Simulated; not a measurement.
## Ni: computed property card

Ni:
```xyz
1
Lattice="0.0000 1.7394 1.7394 1.7394 0.0000 1.7394 1.7394 1.7394 0.0000" Properties=species:S:1:pos:R:3 pbc="T T T"
Ni     0.0000     0.0000     0.0000
```
Starting moments (μB, in the order of the atoms Ni): 0.8.

Space group Fm-3m (No. 225), fcc (Cu type); conventional cell a = b = c = 3.479 Å, α = β = γ = 90.00°.

Method: plane-wave PAW r²SCAN. The cell and atoms are relaxed at this level. Other levels are named where they apply.

### Cell and energy

```
Item                  Value
---------------  ----------
Volume per atom    10.52 Å³
Density          9.26 g/cm³
```

### Electronic structure

```
Property                                                                   Result
------------------------------------  -------------------------------------------
Electronic character                                            metallic (no gap)
Density of states at the Fermi level  1.1 states/eV per atom (mean over ±0.08 eV)
```

### Magnetism

```
Quantity                                            Result
----------------------------------------  ----------------
Magnetic order                               ferromagnetic
Net moment                                0.75 μB per atom
```

### Mechanics

```
Property                                                                       Value
--------------------------------------------  --------------------------------------
Bulk modulus (Birch–Murnaghan fit)                                           216 GPa
Pressure derivative B′                                                           4.7
Elastic constants (relaxed ions, GPa)                C11 = 309, C12 = 173, C44 = 147
Mechanical stability                          stable (all eigenvalues of C positive)
Hill bulk and shear moduli                                           218 and 108 GPa
Young's modulus                                                              277 GPa
Poisson's ratio                                                                 0.29
Debye temperature from the elastic constants                                   517 K
```

Measured values beside these (the calculation is for a static lattice, so differences also hold thermal and zero-point effects unless the basis says static lattice):

| quantity | measured | r²SCAN | basis and source |
|---|---|---|---|
| a (Å) | 3.508 | 3.479 | static lattice; 0 K; static lattice: zero-point anharmonic expansion removed; as given in Daniel Mejia-Rodriguez, S. B. Trickey, Physical review. B. (2018), arXiv:1807.09216 |
| B₀ (GPa) | 192 | 216 | static lattice; 0 K; 0 K value with the zero-point phonon effect removed; as given in Daniel Mejia-Rodriguez, S. B. Trickey, Physical review. B. (2018), arXiv:1807.09216 |
| C11 (GPa) | 261 | 309 | 0 K or low temperature; 0 K; low-temperature values given for 0 K; zero-point effects included; as given in Changle Li, Song Lu, Levente Vitos, Scripta Materialia (2021), arXiv:2102.01972 |
| C12 (GPa) | 151 | 173 | 0 K or low temperature; 0 K; low-temperature values given for 0 K; zero-point effects included; as given in Changle Li, Song Lu, Levente Vitos, Scripta Materialia (2021), arXiv:2102.01972 |
| C44 (GPa) | 132 | 147 | 0 K or low temperature; 0 K; low-temperature values given for 0 K; zero-point effects included; as given in Changle Li, Song Lu, Levente Vitos, Scripta Materialia (2021), arXiv:2102.01972 |

The r²SCAN relaxation kept the symmetry of its start. The final state is ferromagnetic, chosen from 3 collinear starts compared on coarse meshes (ties went to the first, and starts can fall back to one state), not a proven ground state. Textbook magnetic order: ferromagnetic. Other orbital occupations within this spin state were not tried. For itinerant 3d metals, meta-GGAs of the SCAN family and hybrids are commonly reported to give too large moments. As this level gives no gap, shear constants depend on the k-mesh and smearing (Fermi–Dirac, 0.1 eV here).

Potentials: the later of the program's two PAW sets.
